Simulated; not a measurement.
# BNHS (quartet): one geometry, many settings at distance B1–S2 = 1.717 Å

Aim: run BNHS (quartet) at one geometry under a spread of methods and options, and see what each costs and gives.

Method: the settings change from run to run; program: unnamed code, Gaussian basis.

42 further runs of the same task are left out: 5 for a known fault of the program, 1 for a mislabelled method, 29 that didn't finish, 7 set aside as unsound or not needed.

## Step 1: What is computed

The geometry derives from a PBE0/def2-TZVP stationary point (not a proven minimum). One bond is set to the value named and the two fragments are kept rigid.

4 atoms, charge 0, spin multiplicity 4.

Atoms are counted from 1 here; the program's logs count them from 0.

Bond lengths: B1–S2 1.717 Å, S2–N3 1.651 Å, N3–H4 1.029 Å. Angles: B1–S2–N3 108.3°, S2–N3–H4 104.0°.

## Step 2: BCCD/cc-pVDZ

Contents of in.yaml:

```yaml
crystal:
  periodic: [false, false, false]
  atoms:
    - {symbol: B, position_ang: [0.000000, -0.640544, 1.467262]}
    - {symbol: S, position_ang: [0.000000, 0.422404, 0.118737]}
    - {symbol: N, position_ang: [0.000000, -0.487577, -1.259149]}
    - {symbol: H, position_ang: [0.000000, 0.208234, -2.017340]}
basis:
  gaussian: {orbitals: cc-pVDZ}
magnetization: {spin_polarized: true, initial_magnetization: 3}
hamiltonian: {xc: {name: r2SCAN}}
correlation: {method: bccd, electrons: valence}
scf: {lower_state_search: light}
```

Command:

```
dft run in.yaml --threads 1 --pin off --events-out ev --progress --plain --max-ram 2393MiB
```

The log of the run, cut to the lines that bear on the results:

```text
Functional definition: r2SCAN
  name "r2SCAN"
  cite "Furness, Kaplan, Ning, Perdew & Sun, J. Phys. Chem. Lett. 11, 8208 (2020) doi:10.1021/acs.jpclett.0c02405"
  cite "Furness, Kaplan, Ning, Perdew & Sun, J. Phys. Chem. Lett. 11, 9248 (2020) doi:10.1021/acs.jpclett.0c03077"
  parent r2scan
[...]
506 factors; integrals over basis functions are off by at most 1.2e-3 eV
[...]
mean field -13010.63332879 eV, -478.1319559089 hartree, gradient 4.2e-6 eV, S^2 3.774215; 1 other end points of the search recorded, 0 dependent functions left out
7 core orbitals not correlated: weight in the atoms' cores, before any rotation towards them, 1.000 or more for the frozen orbitals, at most 0.000 for the correlated occupied ones
reference -12981.69861871 eV, -477.0686249261 hartree; 9, 6 occupied and 35, 38 virtual orbitals, 506 factors
second order -9.16171704 eV of doubles, -0.37909989 eV of singles
cycle   1  -9.46439483 eV  change    7.9e-2 eV  update   9.4e-2
[...]
cycle  13  -9.83194900 eV  change   -9.8e-6 eV  update   9.1e-6
Total energy: -12991.53056771 eV, -477.4299423875 hartree
```

Wall time 14 s (1 thread of AMD EPYC, shared host).

From the report: ⟨S²⟩ of the determinant 3.774 (pure quartet: 3.75); correlation -9.8319 eV; largest double amplitude 0.04.

## Step 3: BCCD(T) on ROHF/cc-pVDZ

in.yaml, as its differences from that of step 2:

```diff
@@ -9,5 +9,4 @@
   gaussian: {orbitals: cc-pVDZ}
-magnetization: {spin_polarized: true, initial_magnetization: 3}
-hamiltonian: {xc: {name: r2SCAN}}
-correlation: {method: bccd, electrons: valence}
-scf: {lower_state_search: light}
+magnetization: {spin_polarized: false, initial_magnetization: 3}
+correlation: {method: bccd_t, electrons: valence}
+accuracy: high
```

Launched as before.

The log of the run, cut to the lines that bear on the results:

```text
Functional definition: HF
  name "HF"
  cite "Fock, Z. Phys. 61, 126 (1930) doi:10.1007/BF01340294"
  parent pbe
[...]
1117 factors; integrals over basis functions are off by at most 3.4e-9 eV
[...]
mean field -12982.13062605 eV, -477.0845009032 hartree, gradient 3.0e-8 eV, S^2 3.750000; 9 other end points of the search recorded, 0 dependent functions left out
[...]
determinant -12982.13062605 eV, -477.0845009032 hartree, with singles and doubles -12991.61453283 eV, -477.4330280488 hartree
determinant -12980.69772001 eV, -477.0318425775 hartree, with singles and doubles -12989.96874324 eV, -477.3725463970 hartree
determinant -12979.84007426 eV, -477.0003246774 hartree, with singles and doubles -12989.28736554 eV, -477.3475062284 hartree
determinant -12978.17475281 eV, -476.9391252430 hartree, with singles and doubles -12987.39379939 eV, -477.2779189559 hartree
7 core orbitals not correlated: weight in the atoms' cores, before any rotation towards them, 1.000 or more for the frozen orbitals, at most 0.000 for the correlated occupied ones
reference -12982.13062605 eV, -477.0845009032 hartree; 9, 6 occupied and 35, 38 virtual orbitals, 1117 factors
second order -8.32784850 eV of doubles, -0.14787941 eV of singles
cycle   1  -9.45519567 eV  change    2.9e-2 eV  update   2.1e-2
[...]
cycle  27  -9.45787410 eV  change   2.9e-10 eV  update  6.5e-10
perturbative correction -0.38252496 eV, -0.0140575329 hartree
Total energy: -12991.97102511 eV, -477.4461288986 hartree
```

Wall time 41 s (1 thread of AMD EPYC, shared host); peak memory 0.29 GiB.

From the report: correlation -9.8404 eV; largest double amplitude 0.04.

## Step 4: HF/cc-pVDZ

in.yaml, as its differences from that of step 3:

```diff
@@ -9,4 +9,4 @@
   gaussian: {orbitals: cc-pVDZ}
-magnetization: {spin_polarized: false, initial_magnetization: 3}
-correlation: {method: bccd_t, electrons: valence}
-accuracy: high
+magnetization: {spin_polarized: true, initial_magnetization: 3}
+hamiltonian: {xc: hf}
+output: {forces: true, orbitals: {seedname: orbitals}}
```

Launched as before.

The log of the run, cut to the lines that bear on the results:

```text
Functional definition: HF
  name "HF"
  cite "Fock, Z. Phys. 61, 126 (1930) doi:10.1007/BF01340294"
  parent pbe
[...]
506 factors; integrals over basis functions are off by at most 1.2e-3 eV
[...]
mean field -12982.41470840 eV, -477.0949407370 hartree, gradient 2.2e-5 eV, S^2 3.805225; 4 other end points of the search recorded, 0 dependent functions left out
[...]
reference -12982.41470840 eV, -477.0949407370 hartree; 16, 13 occupied and 35, 38 virtual orbitals, 506 factors
Total energy: -12982.41470840 eV, -477.0949407370 hartree
Atom 0 at     0.000000    -0.640544     1.467262 Å, force    -0.000000    -0.443461     0.340815 eV/Å
Atom 1 at     0.000000     0.422404     0.118737 Å, force    -0.000000     1.405224     0.954019 eV/Å
Atom 2 at     0.000000    -0.487577    -1.259149 Å, force    -0.000000    -0.555185    -1.610205 eV/Å
Atom 3 at     0.000000     0.208234    -2.017340 Å, force     0.000000    -0.406578     0.315371 eV/Å
Dipole moment:    -0.000000     0.238123    -0.119026 e Å
```

Wall time 4.3 s (1 thread of AMD EPYC, shared host).

From the report: ⟨S²⟩ of the determinant 3.805 (pure quartet: 3.75).

## Step 5: CCSD on ROHF/6-31G

in.yaml, as its differences from that of step 4:

```diff
@@ -8,5 +8,4 @@
 basis:
-  gaussian: {orbitals: cc-pVDZ}
-magnetization: {spin_polarized: true, initial_magnetization: 3}
-hamiltonian: {xc: hf}
-output: {forces: true, orbitals: {seedname: orbitals}}
+  gaussian: {orbitals: 6-31G}
+magnetization: {spin_polarized: false, initial_magnetization: 3}
+correlation: {method: ccsd, electrons: outside_noble_gas}
```

Launched as before.

The log of the run, cut to the lines that bear on the results:

```text
Functional definition: HF
  name "HF"
  cite "Fock, Z. Phys. 61, 126 (1930) doi:10.1007/BF01340294"
  parent pbe
[...]
431 factors; integrals over basis functions are off by at most 2.3e-4 eV
[...]
mean field -12978.92551506 eV, -476.9667152466 hartree, gradient 2.5e-6 eV, S^2 3.750000; 9 other end points of the search recorded, 0 dependent functions left out
[...]
determinant -12978.92551506 eV, -476.9667152466 hartree, with singles and doubles -12984.22929018 eV, -477.1616253874 hartree
determinant -12977.68173749 eV, -476.9210072640 hartree, with singles and doubles -12982.66659099 eV, -477.1041972514 hartree
determinant -12976.78876869 eV, -476.8881912660 hartree, with singles and doubles -12982.02782157 eV, -477.0807229082 hartree
determinant -12975.32915858 eV, -476.8345515837 hartree, with singles and doubles -12980.14848661 eV, -477.0116586222 hartree
7 core orbitals not correlated: weight in the atoms' cores, before any rotation towards them, 1.000 or more for the frozen orbitals, at most 0.000 for the correlated occupied ones
reference -12978.92551506 eV, -476.9667152466 hartree; 9, 6 occupied and 17, 20 virtual orbitals, 431 factors
second order -4.38712833 eV of doubles, -0.09186015 eV of singles
cycle   1  -5.30403724 eV  change   -2.6e-4 eV  update   3.0e-3
[...]
cycle   8  -5.30806330 eV  change    1.0e-5 eV  update   1.1e-5
Total energy: -12984.23357835 eV, -477.1617829749 hartree
```

It took 8 s on 1 thread of AMD EPYC, shared host.

From the report: correlation -5.3081 eV; T1 0.046; largest double amplitude 0.04.

## Step 6: CCSDT/STO-3G

in.yaml, as its differences from that of step 5:

```diff
@@ -8,4 +8,6 @@
 basis:
-  gaussian: {orbitals: 6-31G}
+  gaussian: {orbitals: STO-3G}
 magnetization: {spin_polarized: false, initial_magnetization: 3}
-correlation: {method: ccsd, electrons: outside_noble_gas}
+hamiltonian: {xc: {name: r2SCAN}}
+correlation: {method: ccsdt, electrons: all, diis_vectors: 2}
+output: {forces: true}
```

Launched as before.

The log of the run, cut to the lines that bear on the results:

```text
Functional definition: r2SCAN
  name "r2SCAN"
  cite "Furness, Kaplan, Ning, Perdew & Sun, J. Phys. Chem. Lett. 11, 8208 (2020) doi:10.1021/acs.jpclett.0c02405"
  cite "Furness, Kaplan, Ning, Perdew & Sun, J. Phys. Chem. Lett. 11, 9248 (2020) doi:10.1021/acs.jpclett.0c03077"
  parent r2scan
[...]
350 factors; integrals over basis functions are off by at most 4.4e-8 eV
[...]
mean field -12861.67080260 eV, -472.6576840421 hartree, gradient 3.6e-6 eV, S^2 3.750000; 1 other end points of the search recorded, 0 dependent functions left out
[...]
reference -12834.34336297 eV, -471.6534191589 hartree; 16, 13 occupied and 4, 7 virtual orbitals, 350 factors
second order -2.64009422 eV of doubles, -0.52889651 eV of singles
cycle   1  -3.27359746 eV  change   -9.6e-2 eV  update   9.1e-2
[...]
cycle  28  -3.71073851 eV  change   -3.6e-7 eV  update   7.1e-7
[...]
Total energy: -12838.05410148 eV, -471.7897862837 hartree
Atom 0 at     0.000000    -0.640544     1.467262 Å, force     0.000000    -0.473122     0.123452 eV/Å
Atom 1 at     0.000000     0.422404     0.118737 Å, force     0.000000     3.820781     4.185269 eV/Å
Atom 2 at     0.000000    -0.487577    -1.259149 Å, force    -0.000000    -5.462940    -2.269745 eV/Å
Atom 3 at     0.000000     0.208234    -2.017340 Å, force    -0.000000     2.115281    -2.038975 eV/Å
Dipole moment:    -0.000000     0.306368    -0.037412 e Å
```

It took 55 s on 1 thread of AMD EPYC, shared host; peak memory 0.3 GiB.

From the report: correlation -3.7107 eV; T1 0.020; largest double amplitude 0.05. The orbitals are Kohn-Sham ones, so correlation energy and T1 don't compare with those on Hartree-Fock orbitals.

## Step 7: CCSD(T) on UHF/cc-pVDZ

Contents of in.yaml:

```yaml
crystal:
  periodic: [false, false, false]
  atoms:
    - {symbol: B, position_ang: [0.000000, -0.640544, 1.467262]}
    - {symbol: S, position_ang: [0.000000, 0.422404, 0.118737]}
    - {symbol: N, position_ang: [0.000000, -0.487577, -1.259149]}
    - {symbol: H, position_ang: [0.000000, 0.208234, -2.017340]}
basis:
  gaussian: {orbitals: cc-pVDZ}
magnetization: {spin_polarized: true, initial_magnetization: 3}
correlation: {method: ccsd_t, electrons: all}
scf: {omitted_lower_state_checks: [cluster_reference]}
```

Launched as before.

The log of the run, cut to the lines that bear on the results:

```text
Functional definition: HF
  name "HF"
  cite "Fock, Z. Phys. 61, 126 (1930) doi:10.1007/BF01340294"
  parent pbe
[...]
506 factors; integrals over basis functions are off by at most 1.2e-3 eV
[...]
mean field -12982.41470840 eV, -477.0949407370 hartree, gradient 7.6e-6 eV, S^2 3.805225; 5 other end points of the search recorded, 0 dependent functions left out
reference -12982.41470840 eV, -477.0949407370 hartree; 16, 13 occupied and 35, 38 virtual orbitals, 506 factors
second order -8.50868075 eV of doubles, -0.00000000 eV of singles
cycle   1  -9.01965694 eV  change   -5.1e-1 eV  update   9.1e-2
[...]
cycle  12  -9.47626349 eV  change    5.6e-6 eV  update   1.9e-5
perturbative correction -0.34597296 eV, -0.0127142719 hartree
Total energy: -12992.23694486 eV, -477.4559012690 hartree
Checks for a lower state left out: cluster_reference
```

Run time: 14 s. Hardware: 1 thread of AMD EPYC, shared host.

From the report: ⟨S²⟩ of the determinant 3.805 (pure quartet: 3.75); correlation -9.8222 eV; T1 0.024; largest double amplitude 0.04.

## Step 8: CASCI(5,6)/6-31G

Contents of in.yaml:

```yaml
crystal:
  periodic: [false, false, false]
  atoms:
    - {symbol: B, position_ang: [0.000000, -0.640544, 1.467262]}
    - {symbol: S, position_ang: [0.000000, 0.422404, 0.118737]}
    - {symbol: N, position_ang: [0.000000, -0.487577, -1.259149]}
    - {symbol: H, position_ang: [0.000000, 0.208234, -2.017340]}
basis:
  gaussian: {orbitals: 6-31G}
magnetization: {spin_polarized: false, initial_magnetization: 3}
correlation: {active_space: {window: {electrons: 5, orbitals: 6}, fixed_orbitals: true}}
```

Same command.

The log of the run:

```text
Functional definition: HF
  name "HF"
  cite "Fock, Z. Phys. 61, 126 (1930) doi:10.1007/BF01340294"
  parent pbe
  exchange = exact_x
  correlation = 0
431 factors; integrals over basis functions are off by at most 2.3e-4 eV
mean field evaluation 1: about -12974.4539 eV, gradient 2.2e1 eV
mean field evaluation 2: about -12974.5579 eV, gradient 2.2e1 eV
mean field evaluation 4: about -12978.3685 eV, gradient 4.9e0 eV
mean field evaluation 8: about -12978.9182 eV, gradient 1.0e0 eV
mean field evaluation 16: about -12978.9255 eV, gradient 1.9e-6 eV
mean field evaluation 32: about -12975.5322 eV, gradient 1.4e0 eV
mean field evaluation 64: about -12974.5791 eV, gradient 1.9e1 eV
mean field -12978.92551506 eV, -476.9667152466 hartree, gradient 2.5e-6 eV, S^2 3.750000; 8 other end points of the search recorded, 0 dependent functions left out
reference -12978.92551506 eV, -476.9667152466 hartree; 16, 13 occupied and 17, 20 virtual orbitals, 431 factors
state -12978.98367826 eV, -476.9688527049 hartree
Total energy: -12978.98367826 eV, -476.9688527049 hartree
```

Run time: 3.1 s. Hardware: 1 thread of AMD EPYC, shared host.

From the report: 46 determinants; active occupations 2.00, 1.00, 1.00, 1.00, 0.00, 0.00.

## Step 9: CCSD on UHF/cc-pVDZ

in.yaml, as its differences from that of step 8:

```diff
@@ -8,4 +8,4 @@
 basis:
-  gaussian: {orbitals: 6-31G}
-magnetization: {spin_polarized: false, initial_magnetization: 3}
-correlation: {active_space: {window: {electrons: 5, orbitals: 6}, fixed_orbitals: true}}
+  gaussian: {orbitals: cc-pVDZ, fitting: {mean_field: def2-universal-jkfit}}
+magnetization: {spin_polarized: true, initial_magnetization: 3}
+correlation: {method: ccsd, electrons: outside_noble_gas}
```

Same command.

The log of the run, cut to the lines that bear on the results:

```text
Functional definition: HF
  name "HF"
  cite "Fock, Z. Phys. 61, 126 (1930) doi:10.1007/BF01340294"
  parent pbe
[...]
298 factors; integrals over basis functions are off by at most 2.1e-1 eV
[...]
mean field -12982.41269828 eV, -477.0948668663 hartree, gradient 9.0e-6 eV, S^2 3.805217; 6 other end points of the search recorded, 0 dependent functions left out
determinant -12982.41269828 eV, -477.0948668663 hartree, with singles and doubles -12991.62091730 eV, -477.4332626737 hartree
determinant -12980.90449007 eV, -477.0394412370 hartree, with singles and doubles -12989.97257862 eV, -477.3726873445 hartree
determinant -12980.04488466 eV, -477.0078513210 hartree, with singles and doubles -12989.29137025 eV, -477.3476533988 hartree
7 core orbitals not correlated: weight in the atoms' cores, before any rotation towards them, 1.000 or more for the frozen orbitals, at most 0.000 for the correlated occupied ones
reference -12982.41269828 eV, -477.0948668663 hartree; 9, 6 occupied and 35, 38 virtual orbitals, 298 factors
second order -8.21562341 eV of doubles, -0.00000000 eV of singles
cycle   1  -9.20911864 eV  change   -9.0e-4 eV  update   2.8e-3
[...]
cycle   8  -9.21319566 eV  change    6.7e-6 eV  update   9.4e-6
Total energy: -12991.62589394 eV, -477.4334455620 hartree
```

It took 13 s on 1 thread of AMD EPYC, shared host.

From the report: ⟨S²⟩ of the determinant 3.805 (pure quartet: 3.75); correlation -9.2132 eV; T1 0.033; largest double amplitude 0.04.

## Step 10: CCSD on ROHF/cc-pVDZ

in.yaml, as its differences from that of step 9:

```diff
@@ -8,4 +8,6 @@
 basis:
-  gaussian: {orbitals: cc-pVDZ, fitting: {mean_field: def2-universal-jkfit}}
-magnetization: {spin_polarized: true, initial_magnetization: 3}
+  gaussian: {orbitals: cc-pVDZ}
+magnetization: {spin_polarized: false, initial_magnetization: 3}
 correlation: {method: ccsd, electrons: outside_noble_gas}
+scf: {omitted_lower_state_checks: [cluster_reference]}
+output: {forces: true}
```

Launched as before.

The log of the run, cut to the lines that bear on the results:

```text
Functional definition: HF
  name "HF"
  cite "Fock, Z. Phys. 61, 126 (1930) doi:10.1007/BF01340294"
  parent pbe
[...]
506 factors; integrals over basis functions are off by at most 1.2e-3 eV
[...]
mean field -12982.13051437 eV, -477.0844967990 hartree, gradient 1.6e-6 eV, S^2 3.750000; 8 other end points of the search recorded, 0 dependent functions left out
7 core orbitals not correlated: weight in the atoms' cores, before any rotation towards them, 1.000 or more for the frozen orbitals, at most 0.000 for the correlated occupied ones
reference -12982.13051437 eV, -477.0844967990 hartree; 9, 6 occupied and 35, 38 virtual orbitals, 506 factors
second order -8.32782554 eV of doubles, -0.14787961 eV of singles
cycle   1  -8.98787404 eV  change   -5.1e-1 eV  update   1.0e-1
[...]
cycle  17  -9.48930140 eV  change    2.1e-8 eV  update   5.4e-7
[...]
Total energy: -12991.61981577 eV, -477.4332221933 hartree
Atom 0 at     0.000000    -0.640544     1.467262 Å, force     0.000000    -0.676460     0.721682 eV/Å
Atom 1 at     0.000000     0.422404     0.118737 Å, force     0.000000     1.635896     0.497954 eV/Å
Atom 2 at     0.000000    -0.487577    -1.259149 Å, force     0.000000    -1.279850    -0.966839 eV/Å
Atom 3 at     0.000000     0.208234    -2.017340 Å, force    -0.000000     0.320414    -0.252797 eV/Å
Dipole moment:     0.000000     0.304730    -0.145854 e Å
Checks for a lower state left out: cluster_reference
```

Run time: 19 s. Hardware: 1 thread of AMD EPYC, shared host.

From the report: correlation -9.4893 eV; T1 0.046; largest double amplitude 0.04.

## Step 11: All runs side by side

Where basis and cores are those of an earlier UCCSDT(Q)/cc-pVDZ run (-12992.0454 eV), and the state is the same kind, the miss against it is given.

```tsv
level	correlated	functions	energy (eV)	from UCCSDT(Q) (meV)	time
BCCD/cc-pVDZ (on r2SCAN orbitals)	valence	51	-12991.5306	514.8	14 s
BCCD(T) on ROHF/cc-pVDZ	valence	51	-12991.9710	74.3	41 s
HF/cc-pVDZ		51	-12982.4147	9630.7	4.3 s
CCSD on ROHF/6-31G	outside noble gas	33	-12984.2336		8 s
CCSDT/STO-3G (on r2SCAN orbitals)	all	20	-12838.0541		55 s
CCSD(T) on UHF/cc-pVDZ	all	51	-12992.2369		14 s
CASCI(5,6)/6-31G		33	-12978.9837		3.1 s
CCSD on UHF/cc-pVDZ	outside noble gas	51	-12991.6259	419.5	13 s
CCSD on ROHF/cc-pVDZ	outside noble gas	51	-12991.6198	425.5	19 s
```

## Step 12: Results

| quantity | value |
| --- | --- |
| runs | 9 |
| quickest | CASCI(5,6)/6-31G, 3.1 s |
| slowest | CCSDT/STO-3G (on r2SCAN orbitals), 55 s |

**Reading.** Total energies in different bases, with other cores or another treatment of relativity can't be set against each other. CCSDT/STO-3G (on r2SCAN orbitals) took 18 times as long as CASCI(5,6)/6-31G; the jobs differ in more than the method. Among the correlated runs with a miss given, it spans +74 to +515 meV. Hartree-Fock, CASSCF and CASCI lack dynamic correlation by design. Cores frozen from Kohn-Sham orbitals shift the total energy.
